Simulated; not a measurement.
Li (bcc (W type), Im-3m) is relaxed with PBE (plane waves, PAW). What lattice parameters of the conventional cell result?

a = 3.435 Å.

Measured, for comparison: a (Å) 3.449 [static lattice; 0 K; as given in Gábor I. Csonka, John P. Perdew, Adrienn Ruzsinszky et al., Physical Review B (2009), arXiv:0903.4037] against 3.435. The calculation is for a static lattice.

The PBE relaxation kept the symmetry of its start.

Potentials: the earlier of the program's two PAW sets.
